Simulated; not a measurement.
# Diborane mono Me (CH₈B₂): Born-Oppenheimer dynamics

Aim: follow diborane mono Me (CH₈B₂) for 15 steps with a Langevin thermostat (1500 K) and see how far bonds stretch and how energy moves between motion and potential.

Program: an electronic-structure code, Gaussian basis. Level of theory: revPBE/def2-SVP. These are calculated values, not measurements.

1 further run of the same task is left out (it didn't finish). Runs told in other sessions of the task aren't counted.

## 1. Structure used throughout

An earlier r2SCAN-D4 in a triple-zeta def2 set relaxation fixed the geometry.

11 atoms, charge 0, spin multiplicity 1.

Atoms are counted from 1 here; the program's logs count them from 0.

Bond lengths: B1–C2 1.570 Å, B1–H3 1.195 Å, B1–H4 1.339 Å, B1–B5 1.771 Å, B1–H8 1.339 Å, C2–H9 1.095 Å, C2–H10 1.095 Å, C2–H11 1.092 Å, H4–B5 1.298 Å, B5–H6 1.190 Å, B5–H7 1.192 Å, B5–H8 1.298 Å. Angles: C2–B1–H3 121.6°, C2–B1–H4 112.1°, C2–B1–B5 122.3°, C2–B1–H8 112.1°, H3–B1–H4 106.8°, H3–B1–B5 116.2°, H3–B1–H8 106.8°, H4–B1–B5 46.9°, H4–B1–H8 93.7°, B5–B1–H8 46.9°, B1–C2–H9 110.2°, B1–C2–H10 110.3°, B1–C2–H11 113.9°, H9–C2–H10 105.8°, H9–C2–H11 108.1°, H10–C2–H11 108.2°, B1–H4–B5 84.3°, B1–B5–H4 48.8° and more.

As a file:

```mol
CH8B2
  3D, bonds by distance, orders not assigned

 11 12  0  0  0  0  0  0  0  0999 V2000
   -0.3676    0.4477    0.0178 B   0  0
   -0.9619   -0.8365    0.6986 C   0  0
   -0.9863    1.4686   -0.0399 H   0  0
    0.8455    0.7556    0.4948 H   0  0
    1.2478    0.4715   -0.7065 B   0  0
    1.6502    1.4720   -1.2105 H   0  0
    1.8980   -0.5274   -0.6699 H   0  0
    0.0858    0.1987   -1.2174 H   0  0
   -1.8962   -1.1275    0.2076 H   0  0
   -1.2263   -0.6261    1.7399 H   0  0
   -0.2891   -1.6967    0.6855 H   0  0
  1  2  8  0
  1  3  8  0
  1  4  8  0
  1  5  8  0
  1  8  8  0
  2  9  8  0
  2 10  8  0
  2 11  8  0
  4  5  8  0
  5  6  8  0
  5  7  8  0
  5  8  8  0
M  END
```

## 2. Dynamics

Input file in.yaml:

```yaml
crystal:
  periodic: [false, false, false]
  atoms:
    - {symbol: B, position_ang: [-0.367640, 0.447661, 0.017837]}
    - {symbol: C, position_ang: [-0.961932, -0.836460, 0.698598]}
    - {symbol: H, position_ang: [-0.986288, 1.468647, -0.039907]}
    - {symbol: H, position_ang: [0.845453, 0.755550, 0.494821]}
    - {symbol: B, position_ang: [1.247841, 0.471495, -0.706459]}
    - {symbol: H, position_ang: [1.650241, 1.471953, -1.210491]}
    - {symbol: H, position_ang: [1.898031, -0.527389, -0.669859]}
    - {symbol: H, position_ang: [0.085850, 0.198741, -1.217417]}
    - {symbol: H, position_ang: [-1.896188, -1.127464, 0.207552]}
    - {symbol: H, position_ang: [-1.226306, -0.626063, 1.739885]}
    - {symbol: H, position_ang: [-0.289061, -1.696671, 0.685450]}
basis:
  gaussian: {orbitals: def2-SVP}
hamiltonian: {xc: {name: revPBE}}
md: {timestep: 2 fs, n_steps: 15, ensemble: nvt_langevin, temperature: 1500, initial_velocities: maxwell_boltzmann, friction: 0.01, seed: 404}
scf: {omitted_lower_state_checks: [starts]}
```

Started as:

```sh
$ dft run in.yaml --threads 4 --pin off --events-out ev --progress --plain --max-ram 3916MiB
```

The log of the run:

```text
Functional definition: revPBE
  name "revPBE"
  cite "Zhang & Yang, Phys. Rev. Lett. 80, 890 (1998) doi:10.1103/PhysRevLett.80.890"
  cite "Perdew, Burke & Ernzerhof, Phys. Rev. Lett. 77, 3865 (1996) doi:10.1103/PhysRevLett.77.3865"
  parameter kappa = 1.245
  parameter beta = 0.06672455060314922
  exchange = pbe_x(kappa = kappa, mu = beta*pi^2/3)
  correlation = pbe_c(beta = beta)
these checks for a lower state are left out or cut short: starts
930 factors; their error is unknown
mean field evaluation 1: about -2509.8794 eV, gradient 5.1e1 eV
mean field evaluation 2: about -2504.3687 eV, gradient 6.6e1 eV
mean field evaluation 4: about -2517.0719 eV, gradient 3.0e0 eV
mean field evaluation 8: about -2517.1048 eV, gradient 4.9e-2 eV
mean field evaluation 16: about -2517.0797 eV, gradient 4.4e-5 eV
mean field -2517.07966305 eV, -92.5009714793 hartree, gradient 4.4e-5 eV, S^2 0.000000; 0 other end points of the search recorded, 0 dependent functions left out
the calculation of the forces begins
reference -2517.07970597 eV, -92.5009730564 hartree; 12, 12 occupied and 70, 70 virtual orbitals, 930 factors
md step     0: t =     0.00 fs  T =  1363.6 K  F+E_penalty+E_count = -2517.07966305 eV  E_kin = 1.938900 eV  (24 SCF iters)
these checks for a lower state are left out or cut short: starts, cluster_reference, orbital_swaps, neighbouring_geometries, increment
930 factors; their error is unknown
mean field -2516.59204881 eV, -92.4830519864 hartree, gradient 8.0e-6 eV, S^2 0.000000; 0 other end points of the search recorded, 0 dependent functions left out
the calculation of the forces begins
reference -2516.59209166 eV, -92.4830535610 hartree; 12, 12 occupied and 70, 70 virtual orbitals, 930 factors
md step     1: t =     2.00 fs  T =   964.6 K  F+E_penalty+E_count = -2516.59204881 eV  E_kin = 1.371569 eV  (28 SCF iters)
these checks for a lower state are left out or cut short: starts, cluster_reference, orbital_swaps, neighbouring_geometries, increment
930 factors; their error is unknown
mean field -2516.11176680 eV, -92.4654019482 hartree, gradient 7.7e-6 eV, S^2 0.000000; 0 other end points of the search recorded, 0 dependent functions left out
the calculation of the forces begins
reference -2516.11180947 eV, -92.4654035163 hartree; 12, 12 occupied and 70, 70 virtual orbitals, 930 factors
md step     2: t =     4.00 fs  T =   618.4 K  F+E_penalty+E_count = -2516.11176680 eV  E_kin = 0.879292 eV  (28 SCF iters)
these checks for a lower state are left out or cut short: starts, cluster_reference, orbital_swaps, neighbouring_geometries, increment
930 factors; their error is unknown
mean field evaluation 32: about -2515.9725 eV, gradient 5.9e-2 eV
mean field -2515.94521825 eV, -92.4592814016 hartree, gradient 7.5e-6 eV, S^2 0.000000; 0 other end points of the search recorded, 0 dependent functions left out
the calculation of the forces begins
reference -2515.94526108 eV, -92.4592829758 hartree; 12, 12 occupied and 70, 70 virtual orbitals, 930 factors
md step     3: t =     6.00 fs  T =   526.0 K  F+E_penalty+E_count = -2515.94521825 eV  E_kin = 0.747836 eV  (28 SCF iters)
these checks for a lower state are left out or cut short: starts, cluster_reference, orbital_swaps, neighbouring_geometries, increment
930 factors; their error is unknown
mean field -2515.94277123 eV, -92.4591914753 hartree, gradient 6.6e-6 eV, S^2 0.000000; 0 other end points of the search recorded, 0 dependent functions left out
the calculation of the forces begins
reference -2515.94281420 eV, -92.4591930544 hartree; 12, 12 occupied and 70, 70 virtual orbitals, 930 factors
md step     4: t =     8.00 fs  T =   575.0 K  F+E_penalty+E_count = -2515.94277123 eV  E_kin = 0.817534 eV  (28 SCF iters)
these checks for a lower state are left out or cut short: starts, cluster_reference, orbital_swaps, neighbouring_geometries, increment
930 factors; their error is unknown
mean field -2516.01255376 eV, -92.4617559360 hartree, gradient 2.6e-5 eV, S^2 0.000000; 0 other end points of the search recorded, 0 dependent functions left out
the calculation of the forces begins
reference -2516.01259689 eV, -92.4617575211 hartree; 12, 12 occupied and 70, 70 virtual orbitals, 930 factors
md step     5: t =    10.00 fs  T =   608.5 K  F+E_penalty+E_count = -2516.01255376 eV  E_kin = 0.865143 eV  (27 SCF iters)
these checks for a lower state are left out or cut short: starts, cluster_reference, orbital_swaps, neighbouring_geometries, increment
930 factors; their error is unknown
mean field -2516.49145337 eV, -92.4793551720 hartree, gradient 9.7e-6 eV, S^2 0.000000; 0 other end points of the search recorded, 0 dependent functions left out
the calculation of the forces begins
reference -2516.49149650 eV, -92.4793567572 hartree; 12, 12 occupied and 70, 70 virtual orbitals, 930 factors
md step     6: t =    12.00 fs  T =   972.3 K  F+E_penalty+E_count = -2516.49145337 eV  E_kin = 1.382437 eV  (28 SCF iters)
these checks for a lower state are left out or cut short: starts, cluster_reference, orbital_swaps, neighbouring_geometries, increment
930 factors; their error is unknown
mean field evaluation 64: about -2516.0319 eV, gradient 1.3e-5 eV
mean field -2516.03189591 eV, -92.4624667469 hartree, gradient 1.3e-5 eV, S^2 0.000000; 0 other end points of the search recorded, 0 dependent functions left out
the calculation of the forces begins
reference -2516.03193884 eV, -92.4624683247 hartree; 12, 12 occupied and 70, 70 virtual orbitals, 930 factors
md step     7: t =    14.00 fs  T =   648.7 K  F+E_penalty+E_count = -2516.03189591 eV  E_kin = 0.922382 eV  (28 SCF iters)
these checks for a lower state are left out or cut short: starts, cluster_reference, orbital_swaps, neighbouring_geometries, increment
930 factors; their error is unknown
mean field -2515.77547856 eV, -92.4530435832 hartree, gradient 9.2e-6 eV, S^2 0.000000; 0 other end points of the search recorded, 0 dependent functions left out
the calculation of the forces begins
reference -2515.77552150 eV, -92.4530451614 hartree; 12, 12 occupied and 70, 70 virtual orbitals, 930 factors
md step     8: t =    16.00 fs  T =   638.4 K  F+E_penalty+E_count = -2515.77547856 eV  E_kin = 0.907726 eV  (29 SCF iters)
these checks for a lower state are left out or cut short: starts, cluster_reference, orbital_swaps, neighbouring_geometries, increment
930 factors; their error is unknown
mean field -2516.11934181 eV, -92.4656803244 hartree, gradient 7.8e-6 eV, S^2 0.000000; 0 other end points of the search recorded, 0 dependent functions left out
the calculation of the forces begins
reference -2516.11938498 eV, -92.4656819109 hartree; 12, 12 occupied and 70, 70 virtual orbitals, 930 factors
md step     9: t =    18.00 fs  T =  1020.0 K  F+E_penalty+E_count = -2516.11934181 eV  E_kin = 1.450324 eV  (28 SCF iters)
these checks for a lower state are left out or cut short: starts, cluster_reference, orbital_swaps, neighbouring_geometries, increment
930 factors; their error is unknown
mean field -2515.98365326 eV, -92.4606938622 hartree, gradient 8.5e-6 eV, S^2 0.000000; 0 other end points of the search recorded, 0 dependent functions left out
the calculation of the forces begins
reference -2515.98369668 eV, -92.4606954581 hartree; 12, 12 occupied and 70, 70 virtual orbitals, 930 factors
md step    10: t =    20.00 fs  T =   859.7 K  F+E_penalty+E_count = -2515.98365326 eV  E_kin = 1.222347 eV  (27 SCF iters)
these checks for a lower state are left out or cut short: starts, cluster_reference, orbital_swaps, neighbouring_geometries, increment
930 factors; their error is unknown
mean field -2516.18733981 eV, -92.4681792048 hartree, gradient 8.8e-6 eV, S^2 0.000000; 0 other end points of the search recorded, 0 dependent functions left out
the calculation of the forces begins
reference -2516.18738362 eV, -92.4681808151 hartree; 12, 12 occupied and 70, 70 virtual orbitals, 930 factors
md step    11: t =    22.00 fs  T =   884.7 K  F+E_penalty+E_count = -2516.18733981 eV  E_kin = 1.257922 eV  (28 SCF iters)
these checks for a lower state are left out or cut short: starts, cluster_reference, orbital_swaps, neighbouring_geometries, increment
930 factors; their error is unknown
mean field evaluation 96: about -2516.5541 eV, gradient 1.8e-1 eV
mean field -2516.55417328 eV, -92.4816600862 hartree, gradient 9.3e-6 eV, S^2 0.000000; 0 other end points of the search recorded, 0 dependent functions left out
the calculation of the forces begins
reference -2516.55421715 eV, -92.4816616985 hartree; 12, 12 occupied and 70, 70 virtual orbitals, 930 factors
md step    12: t =    24.00 fs  T =  1056.6 K  F+E_penalty+E_count = -2516.55417328 eV  E_kin = 1.502334 eV  (28 SCF iters)
these checks for a lower state are left out or cut short: starts, cluster_reference, orbital_swaps, neighbouring_geometries, increment
930 factors; their error is unknown
mean field -2516.57693996 eV, -92.4824967466 hartree, gradient 1.1e-5 eV, S^2 0.000000; 0 other end points of the search recorded, 0 dependent functions left out
the calculation of the forces begins
reference -2516.57698353 eV, -92.4824983477 hartree; 12, 12 occupied and 70, 70 virtual orbitals, 930 factors
md step    13: t =    26.00 fs  T =  1036.7 K  F+E_penalty+E_count = -2516.57693996 eV  E_kin = 1.473987 eV  (28 SCF iters)
these checks for a lower state are left out or cut short: starts, cluster_reference, orbital_swaps, neighbouring_geometries, increment
930 factors; their error is unknown
mean field -2516.14564175 eV, -92.4666468297 hartree, gradient 8.6e-6 eV, S^2 0.000000; 0 other end points of the search recorded, 0 dependent functions left out
the calculation of the forces begins
reference -2516.14568500 eV, -92.4666484189 hartree; 12, 12 occupied and 70, 70 virtual orbitals, 930 factors
md step    14: t =    28.00 fs  T =   718.6 K  F+E_penalty+E_count = -2516.14564175 eV  E_kin = 1.021765 eV  (28 SCF iters)
these checks for a lower state are left out or cut short: starts, cluster_reference, orbital_swaps, neighbouring_geometries, increment
930 factors; their error is unknown
mean field -2516.12107811 eV, -92.4657441323 hartree, gradient 2.7e-5 eV, S^2 0.000000; 0 other end points of the search recorded, 0 dependent functions left out
the calculation of the forces begins
reference -2516.12112106 eV, -92.4657457107 hartree; 12, 12 occupied and 70, 70 virtual orbitals, 930 factors
these checks for a lower state are left out or cut short: starts
930 factors; their error is unknown
mean field -2516.12107811 eV, -92.4657441323 hartree, gradient 2.7e-5 eV, S^2 0.000000; 0 other end points of the search recorded, 0 dependent functions left out
the calculation of the forces begins
reference -2516.12112106 eV, -92.4657457107 hartree; 12, 12 occupied and 70, 70 virtual orbitals, 930 factors
md step    15: t =    30.00 fs  T =   715.6 K  F+E_penalty+E_count = -2516.12107811 eV  E_kin = 1.017472 eV  (12 SCF iters)
Total energy: -2516.12112106 eV, -92.4657457107 hartree
Atom 0 at    -0.434412     0.600394     0.138895 Å, force    -2.836561    -2.235530    -0.564315 eV/Å
Atom 1 at    -0.903899    -0.720371     1.008452 Å, force    -0.826471     3.747697    -0.250330 eV/Å
Atom 2 at    -1.047929     1.609517    -0.026399 Å, force    -0.428207     0.459074     0.338208 eV/Å
Atom 3 at     0.687656     0.887654     0.183313 Å, force     3.287881     1.069591     1.128398 eV/Å
Atom 4 at     0.952256     0.399181    -0.973571 Å, force     4.459263     0.146304     0.183107 eV/Å
Atom 5 at     1.582688     1.407536    -1.487489 Å, force    -0.863785    -1.082866     0.393476 eV/Å
Atom 6 at     1.640974    -0.673549    -0.844497 Å, force    -0.946350     0.949342    -0.185889 eV/Å
Atom 7 at    -0.149099     0.428551    -1.339409 Å, force    -2.798494    -0.363654    -0.635382 eV/Å
Atom 8 at    -2.003443    -0.734442     1.022041 Å, force    -0.298712    -0.525485    -0.313808 eV/Å
Atom 9 at    -0.676891    -0.492040     2.059579 Å, force     0.448368    -0.072782     0.423181 eV/Å
Atom 10 at    -0.417735    -1.583106     0.675071 Å, force     0.803067    -2.091689    -0.516646 eV/Å
Dipole moment:    -0.154458    -0.027998     0.154303 e Å
Checks for a lower state left out: starts
```

It took 11 s on 4 threads of Arm Neoverse V1, shared host.

## 3. The trajectory

Step by step, with energies from the first frame:

```tsv
time (fs)	T (K)	potential (meV)	B1–H4 (Å)
0.0	1364	0.0	1.339
2.0	965	487.6	1.352
4.0	618	967.9	1.358
6.0	526	1134.4	1.384
8.0	575	1136.9	1.429
10.0	608	1067.1	1.500
12.0	972	588.2	1.584
14.0	649	1047.8	1.661
16.0	638	1304.2	1.716
18.0	1020	960.3	1.724
20.0	860	1096.0	1.690
22.0	885	892.3	1.627
24.0	1057	525.5	1.499
26.0	1037	502.7	1.311
28.0	719	934.0	1.155
30.0	716	958.6	1.159
```

Positions (Å) and forces (eV/Å) at 30.0 fs:

```xyz
11

B    -0.434    0.600    0.139   -2.837   -2.236   -0.564
C    -0.904   -0.720    1.008   -0.826    3.748   -0.250
H    -1.048    1.610   -0.026   -0.428    0.459    0.338
H     0.688    0.888    0.183    3.288    1.070    1.128
B     0.952    0.399   -0.974    4.459    0.146    0.183
H     1.583    1.408   -1.487   -0.864   -1.083    0.393
H     1.641   -0.674   -0.844   -0.946    0.949   -0.186
H    -0.149    0.429   -1.339   -2.798   -0.364   -0.635
H    -2.003   -0.734    1.022   -0.299   -0.525   -0.314
H    -0.677   -0.492    2.060    0.448   -0.073    0.423
H    -0.418   -1.583    0.675    0.803   -2.092   -0.517
```

## 4. Outcome

| quantity | value |
| --- | --- |
| length | 15 steps of 2.0 fs |
| temperature, first and last frame | 1364, 716 K |
| temperature, second half | mean 866 K, from 638 to 1057 K |
| swing of the potential | 1304 meV |
| range of B1–H4 | 1.155 to 1.724 Å |

From 1364 K at the start the temperature swings between 526 and 1364 K: with 11 atoms it has no steady value yet; energy flows between kinetic and potential parts, and any thermostat adds or takes heat. B1–H4 swings most, by 0.57 Å; no bond breaks. A run of 30 fs gives no averages.
